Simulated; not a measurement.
# SiH₃ (doublet): one geometry, many settings at distance H1–H2 along a hydrogen transfer = 0.832 Å

What do other methods and options give for SiH₃ (doublet) at this geometry, and how long do they take?

Computed with an electronic-structure code, Gaussian basis. Level: the settings change from run to run.

8 further runs of the same task are left out: 1 for a mislabelled method, 6 that didn't finish, 1 set aside as unsound or not needed.

## Step 1: The geometry

The geometry derives from fragments relaxed apart (PBE0/def2-TZVP) and kept rigid, so it is no stationary point. A hydrogen atom is moved between rigid fragments.

4 atoms, charge 0, spin multiplicity 2.

Atoms are counted from 1 here; the program's logs count them from 0.

Bond lengths: H1–H2 0.832 Å, Si3–H4 1.532 Å.

Coordinates:

```tsv
atom	x (Å)	y (Å)	z (Å)
H1	-2.65088	0.04794	0.00000
H2	-1.81888	0.04794	0.00000
Si3	0.14112	0.04794	0.00000
H4	0.53755	-1.43158	0.00000
```

## Step 2: CCSD on UHF/6-31G

in.yaml reads:

```yaml
crystal:
  periodic: [false, false, false]
  atoms:
    - {symbol: H, position_ang: [-2.650880, 0.047936, 0.000000]}
    - {symbol: H, position_ang: [-1.818880, 0.047936, 0.000000]}
    - {symbol: Si, position_ang: [0.141120, 0.047936, 0.000000]}
    - {symbol: H, position_ang: [0.537554, -1.431577, 0.000000]}
basis:
  gaussian: {orbitals: 6-31G}
magnetization: {spin_polarized: true, initial_magnetization: 1}
hamiltonian: {pseudopotentials: {relativity: scalar}}
correlation: {method: ccsd, electrons: valence}
accuracy: high
output: {forces: true}
```

The run is started by

```
dft run in.yaml --threads 1 --pin off --events-out ev --progress --plain --max-ram 2393MiB
```

The log of the run:

```text
Functional definition: HF
  name "HF"
  cite "Fock, Z. Phys. 61, 126 (1930) doi:10.1007/BF01340294"
  parent pbe
  exchange = exact_x
  correlation = 0
399 factors; integrals over basis functions are off by at most 4.2e-9 eV
mean field evaluation 1: about -7919.3185 eV, gradient 5.5e0 eV
mean field evaluation 2: about -7919.3182 eV, gradient 5.5e0 eV
mean field evaluation 4: about -7919.7202 eV, gradient 3.5e-1 eV
mean field evaluation 8: about -7919.7240 eV, gradient 2.7e-5 eV
mean field evaluation 16: about -7919.7200 eV, gradient 3.5e-1 eV
mean field evaluation 32: about -7919.7213 eV, gradient 1.8e-1 eV
mean field evaluation 64: about -7919.3077 eV, gradient 1.3e-2 eV
mean field evaluation 96: about -7917.2381 eV, gradient 8.9e-1 eV
mean field evaluation 128: about -7919.3077 eV, gradient 2.3e-4 eV
mean field evaluation 160: about -7917.1786 eV, gradient 1.0e-2 eV
mean field evaluation 192: about -7917.1380 eV, gradient 2.4e0 eV
mean field evaluation 224: about -7917.1786 eV, gradient 1.4e-2 eV
mean field -7919.72395493 eV, -291.0444871619 hartree, gradient 2.7e-8 eV, S^2 0.758484; 12 other end points of the search recorded, 0 dependent functions left out
determinant -7919.72395493 eV, -291.0444871619 hartree, with singles and doubles -7921.73977445 eV, -291.1185671630 hartree
determinant -7919.30766482 eV, -291.0291887824 hartree, with singles and doubles -7921.29638248 eV, -291.1022728085 hartree
determinant -7917.28732541 eV, -290.9549426786 hartree, with singles and doubles -7919.67847135 eV, -291.0428156712 hartree
determinant -7917.24406279 eV, -290.9533528067 hartree, with singles and doubles -7919.27785752 eV, -291.0280933844 hartree
determinant -7917.17858277 eV, -290.9509464605 hartree, with singles and doubles -7919.23785288 eV, -291.0266232411 hartree
determinant -7916.56033843 eV, -290.9282264001 hartree, with singles and doubles -7918.49863156 eV, -290.9994573586 hartree
determinant -7919.72395493 eV, -291.0444871619 hartree, with singles and doubles -7921.73994323 eV, -291.1185733653 hartree
determinant -7919.30766482 eV, -291.0291887824 hartree, with singles and doubles -7921.29646646 eV, -291.1022758949 hartree
5 core orbitals not correlated: weight in the atoms' cores, before any rotation towards them, 1.000 or more for the frozen orbitals, at most 0.000 for the correlated occupied ones
reference -7919.72395493 eV, -291.0444871619 hartree; 4, 3 occupied and 10, 11 virtual orbitals, 399 factors
second order -1.38538888 eV of doubles, -0.00000000 eV of singles
cycle   1  -2.01598838 eV  change   -8.4e-8 eV  update   1.4e-6
cycle   2  -2.01598843 eV  change   -4.5e-8 eV  update   9.7e-7
cycle   3  -2.01598837 eV  change    6.0e-8 eV  update   3.2e-7
cycle   4  -2.01598833 eV  change    3.3e-8 eV  update   1.9e-7
cycle   5  -2.01598839 eV  change   -5.4e-8 eV  update   1.2e-7
cycle   6  -2.01598844 eV  change   -5.4e-8 eV  update   8.9e-8
cycle   7  -2.01598843 eV  change    6.5e-9 eV  update   6.5e-8
cycle   8  -2.01598846 eV  change   -2.2e-8 eV  update   5.1e-8
cycle   9  -2.01598846 eV  change   -3.1e-9 eV  update   3.4e-8
cycle  10  -2.01598846 eV  change   4.4e-10 eV  update   2.3e-8
cycle  11  -2.01598840 eV  change    5.7e-8 eV  update   5.1e-8
cycle  12  -2.01598838 eV  change    1.8e-8 eV  update   2.0e-8
cycle  13  -2.01598839 eV  change   -1.6e-9 eV  update   7.1e-9
cycle  14  -2.01598839 eV  change   -1.7e-9 eV  update   3.0e-9
cycle  15  -2.01598839 eV  change  -4.3e-10 eV  update   1.4e-9
cycle  16  -2.01598839 eV  change  -1.0e-10 eV  update  5.4e-10
the calculation of the forces begins
Total energy: -7921.73994332 eV, -291.1185733687 hartree
Relativity: scalar
Atom 0 at    -2.650880     0.047936     0.000000 Å, force     1.883043    -0.185885    -0.000000 eV/Å
Atom 1 at    -1.818880     0.047936     0.000000 Å, force    -2.743563     0.077818     0.000000 eV/Å
Atom 2 at     0.141120     0.047936     0.000000 Å, force     0.889250     0.925259     0.000000 eV/Å
Atom 3 at     0.537554    -1.431577     0.000000 Å, force    -0.028730    -0.817192    -0.000000 eV/Å
Dipole moment:    -0.159573    -0.091697    -0.000000 e Å
```

It took 0.9 s on 1 thread of Arm Neoverse V1, shared host.

From the report: ⟨S²⟩ of the determinant 0.758 (pure doublet: 0.75); correlation -2.0160 eV; T1 0.012; largest double amplitude 0.08.

## Step 3: MRCISD+Q(1,4)/def2-SVP

in.yaml reads:

```yaml
crystal:
  periodic: [false, false, false]
  atoms:
    - {symbol: H, position_ang: [-2.650880, 0.047936, 0.000000]}
    - {symbol: H, position_ang: [-1.818880, 0.047936, 0.000000]}
    - {symbol: Si, position_ang: [0.141120, 0.047936, 0.000000]}
    - {symbol: H, position_ang: [0.537554, -1.431577, 0.000000]}
basis:
  gaussian: {orbitals: def2-SVP}
magnetization: {spin_polarized: false, initial_magnetization: 1}
correlation: {method: fic_mrcisd_q, electrons: outside_noble_gas, active_space: {window: {electrons: 1, orbitals: 4}}}
scf: {lower_state_search: off}
```

The command is unchanged.

The log of the run:

```text
Functional definition: HF
  name "HF"
  cite "Fock, Z. Phys. 61, 126 (1930) doi:10.1007/BF01340294"
  parent pbe
  exchange = exact_x
  correlation = 0
these checks for a lower state are left out or cut short: stability, starts, cluster_reference, orbital_swaps, neighbouring_geometries, increment
323 factors; integrals over basis functions are off by at most 1.6e-3 eV
mean field evaluation 1: about -7902.8372 eV, gradient 8.1e0 eV
mean field evaluation 2: about -7902.8370 eV, gradient 8.1e0 eV
mean field evaluation 4: about -7903.2792 eV, gradient 3.8e-1 eV
mean field evaluation 8: about -7903.2808 eV, gradient 8.3e-7 eV
mean field -7903.28075597 eV, -290.4402107457 hartree, gradient 1.4e-6 eV, S^2 0.750000; 0 other end points of the search recorded, 0 dependent functions left out
reference -7903.28075597 eV, -290.4402107457 hartree; 9, 8 occupied and 24, 25 virtual orbitals, 323 factors
state -7903.28075597 eV, -290.4402107457 hartree
contracted CI cycle   1: correlation 0.00000000 eV, 0.0000000000 hartree, residual 1.33e1 eV
contracted CI cycle   2: correlation -3.26930344 eV, -0.1201446853 hartree, residual 2.11e0 eV
contracted CI cycle   3: correlation -3.38495954 eV, -0.1243949686 hartree, residual 6.53e-1 eV
contracted CI cycle   4: correlation -3.39674143 eV, -0.1248279450 hartree, residual 2.57e-1 eV
contracted CI cycle   5: correlation -3.39829792 eV, -0.1248851453 hartree, residual 9.88e-2 eV
contracted CI cycle   6: correlation -3.39853793 eV, -0.1248939654 hartree, residual 3.76e-2 eV
contracted CI cycle   7: correlation -3.39857248 eV, -0.1248952348 hartree, residual 1.47e-2 eV
contracted CI cycle   8: correlation -3.39857791 eV, -0.1248954344 hartree, residual 5.13e-3 eV
contracted CI cycle   9: correlation -3.39857844 eV, -0.1248954541 hartree, residual 1.47e-3 eV
contracted CI cycle  10: correlation -3.39857848 eV, -0.1248954557 hartree, residual 4.94e-4 eV
state -7903.28075597 eV, -290.4402107457 hartree; corrected -7906.97998894 eV, -290.5761550501 hartree
WARN: 3 active orbitals are nearly empty or full. The corrections depend on them more than the energy does, and are more stable in an active space without them
Total energy: -7906.97998894 eV, -290.5761550501 hartree
Checks for a lower state left out: stability, starts, cluster_reference, orbital_swaps, neighbouring_geometries, increment
```

Wall time 0.51 s (1 thread of Arm Neoverse V1, shared host).

From the report: 1 determinant; active occupations 1.00, 0.00, 0.00, 0.00. The report marks this result as in doubt.

## Step 4: CCSD(T) on ROHF/def2-TZVP

Changes to in.yaml since step 3:

```diff
@@ -8,5 +8,4 @@
 basis:
-  gaussian: {orbitals: def2-SVP}
+  gaussian: {orbitals: def2-TZVP}
 magnetization: {spin_polarized: false, initial_magnetization: 1}
-correlation: {method: fic_mrcisd_q, electrons: outside_noble_gas, active_space: {window: {electrons: 1, orbitals: 4}}}
-scf: {lower_state_search: off}
+correlation: {method: ccsd_t, electrons: valence}
```

Launched as before.

The log of the run:

```text
Functional definition: HF
  name "HF"
  cite "Fock, Z. Phys. 61, 126 (1930) doi:10.1007/BF01340294"
  parent pbe
  exchange = exact_x
  correlation = 0
368 factors; integrals over basis functions are off by at most 1.2e-3 eV
mean field evaluation 1: about -7905.4967 eV, gradient 8.6e0 eV
mean field evaluation 2: about -7905.4974 eV, gradient 8.6e0 eV
mean field evaluation 4: about -7906.0445 eV, gradient 5.8e-1 eV
mean field evaluation 8: about -7906.0453 eV, gradient 6.4e-3 eV
mean field evaluation 16: about -7905.9983 eV, gradient 2.4e0 eV
mean field evaluation 32: about -7905.6540 eV, gradient 4.2e-1 eV
mean field evaluation 64: about -7905.6235 eV, gradient 1.9e-1 eV
mean field evaluation 96: about -7905.6167 eV, gradient 2.9e-4 eV
mean field evaluation 128: about -7902.5940 eV, gradient 3.3e-2 eV
mean field -7906.04525093 eV, -290.5418040618 hartree, gradient 1.7e-6 eV, S^2 0.750000; 7 other end points of the search recorded, 0 dependent functions left out
mean field evaluation 160: about -7906.1785 eV, gradient 1.9e-1 eV
mean field evaluation 192: about -7906.1847 eV, gradient 8.6e-2 eV
determinant -7906.04525093 eV, -290.5418040618 hartree, with singles and doubles -7910.15811305 eV, -290.6929489568 hartree
determinant -7905.61672904 eV, -290.5260561728 hartree, with singles and doubles -7909.78258355 eV, -290.6791485023 hartree
determinant -7902.59401114 eV, -290.4149733389 hartree, with singles and doubles -7906.95737114 eV, -290.5753238611 hartree
determinant -7906.04525093 eV, -290.5418040618 hartree, with singles and doubles -7910.08150768 eV, -290.6901337613 hartree
determinant -7905.61672904 eV, -290.5260561728 hartree, with singles and doubles -7909.70514752 eV, -290.6763027807 hartree
5 core orbitals not correlated: weight in the atoms' cores, before any rotation towards them, 1.000 or more for the frozen orbitals, at most 0.000 for the correlated occupied ones
reference -7906.04525093 eV, -290.5418040618 hartree; 4, 3 occupied and 46, 47 virtual orbitals, 368 factors
second order -3.11508987 eV of doubles, -0.07015823 eV of singles
cycle   1  -4.03625729 eV  change   -5.5e-7 eV  update   4.5e-6
perturbative correction -0.10936603 eV, -0.0040191273 hartree
Total energy: -7910.19087425 eV, -290.6941529088 hartree
```

Wall time 3.5 s (1 thread of Arm Neoverse V1, shared host).

From the report: correlation -4.1456 eV; T1 0.021; largest double amplitude 0.08.

## Step 5: CCSDT(Q)/6-31G

Changes to in.yaml since step 4:

```diff
@@ -8,4 +8,5 @@
 basis:
-  gaussian: {orbitals: def2-TZVP}
+  gaussian: {orbitals: 6-31G}
 magnetization: {spin_polarized: false, initial_magnetization: 1}
-correlation: {method: ccsd_t, electrons: valence}
+hamiltonian: {xc: {name: B3LYP}}
+correlation: {method: ccsdt_q, electrons: all}
```

Launched as before.

The log of the run:

```text
Functional definition: B3LYP
  name "B3LYP"
  cite "Stephens, Devlin, Chabalowski & Frisch, J. Phys. Chem. 98, 11623 (1994) doi:10.1021/j100096a001"
  cite "Becke, Phys. Rev. A 38, 3098 (1988) doi:10.1103/PhysRevA.38.3098"
  cite "Lee, Yang & Parr, Phys. Rev. B 37, 785 (1988) doi:10.1103/PhysRevB.37.785"
  cite "Vosko, Wilk & Nusair, Can. J. Phys. 58, 1200 (1980) doi:10.1139/p80-159"
  parameter a0 = 0.2
  parameter ax = 0.72
  parameter ac = 0.81
  exchange = (1 - a0 - ax)*slater_x + ax*b88_x + a0*exact_x
  correlation = (1 - ac)*vwn_rpa_c + ac*lyp_c
388 factors; integrals over basis functions are off by at most 1.0e-7 eV
mean field evaluation 1: about -7922.1983 eV, gradient 5.6e0 eV
mean field evaluation 2: about -7922.2512 eV, gradient 5.3e0 eV
mean field evaluation 4: about -7922.3731 eV, gradient 2.8e-1 eV
mean field evaluation 8: about -7922.3740 eV, gradient 8.5e-3 eV
mean field evaluation 16: about -7921.8879 eV, gradient 3.7e0 eV
mean field evaluation 32: about -7922.3697 eV, gradient 1.2e-1 eV
mean field -7922.37398627 eV, -291.1418740173 hartree, gradient 6.4e-6 eV, S^2 0.750000; 5 other end points of the search recorded, 0 dependent functions left out
mean field evaluation 64: about -7904.8844 eV, gradient 7.8e-5 eV
reference -7904.68116599 eV, -290.4916748650 hartree; 9, 8 occupied and 10, 11 virtual orbitals, 388 factors
second order -1.57132894 eV of doubles, -0.15805523 eV of singles
cycle   1  -2.10032329 eV  change   -3.7e-1 eV  update   5.9e-2
cycle   2  -2.32201733 eV  change   -2.2e-1 eV  update   2.6e-2
cycle   3  -2.33246124 eV  change   -1.0e-2 eV  update   7.3e-3
cycle   4  -2.33697163 eV  change   -4.5e-3 eV  update   3.6e-3
cycle   5  -2.33711699 eV  change   -1.5e-4 eV  update   1.6e-3
cycle   6  -2.33686538 eV  change    2.5e-4 eV  update   6.9e-4
cycle   7  -2.33711926 eV  change   -2.5e-4 eV  update   3.8e-4
cycle   8  -2.33725394 eV  change   -1.3e-4 eV  update   2.3e-4
cycle   9  -2.33717278 eV  change    8.1e-5 eV  update   1.6e-4
cycle  10  -2.33719389 eV  change   -2.1e-5 eV  update   1.2e-4
cycle  11  -2.33719897 eV  change   -5.1e-6 eV  update   8.7e-5
cycle  12  -2.33723479 eV  change   -3.6e-5 eV  update   5.3e-5
cycle  13  -2.33720910 eV  change    2.6e-5 eV  update   2.2e-5
cycle  14  -2.33719837 eV  change    1.1e-5 eV  update   9.1e-6
cycle  15  -2.33719517 eV  change    3.2e-6 eV  update   4.7e-6
cycle  16  -2.33719851 eV  change   -3.3e-6 eV  update   2.3e-6
cycle  17  -2.33719977 eV  change   -1.3e-6 eV  update   9.9e-7
perturbative correction -0.00090289 eV, -0.0000331806 hartree
Total energy: -7907.01926866 eV, -290.5775985529 hartree
```

Wall time 8.5 s (1 thread of Arm Neoverse V1, shared host).

From the report: correlation -2.3381 eV; T1 0.013; largest double amplitude 0.09. The orbitals are Kohn-Sham ones, so correlation energy and T1 don't compare with those on Hartree-Fock orbitals.

## Step 6: The runs in one table

 † marks a result that the program doubts.

```tsv
level	correlated	functions	energy (eV)	time
CCSD on UHF/6-31G (relativity set)	valence	19	-7921.7399	0.9 s
MRCISD+Q(1,4)/def2-SVP †	outside noble gas	33	-7906.9800	0.51 s
CCSD(T) on ROHF/def2-TZVP	valence	55	-7910.1909	3.5 s
CCSDT(Q)/6-31G (on B3LYP orbitals)	all	19	-7907.0193	8.5 s
```

## Step 7: Summary of results

| quantity | value |
| --- | --- |
| runs | 4 |
| quickest | MRCISD+Q(1,4)/def2-SVP †, 0.51 s |
| slowest | CCSDT(Q)/6-31G (on B3LYP orbitals), 8.5 s |

**Reading.** Total energies in different bases, with other cores or another treatment of relativity can't be set against each other. CCSDT(Q)/6-31G (on B3LYP orbitals) took 17 times as long as MRCISD+Q(1,4)/def2-SVP †; the jobs differ in more than the method.
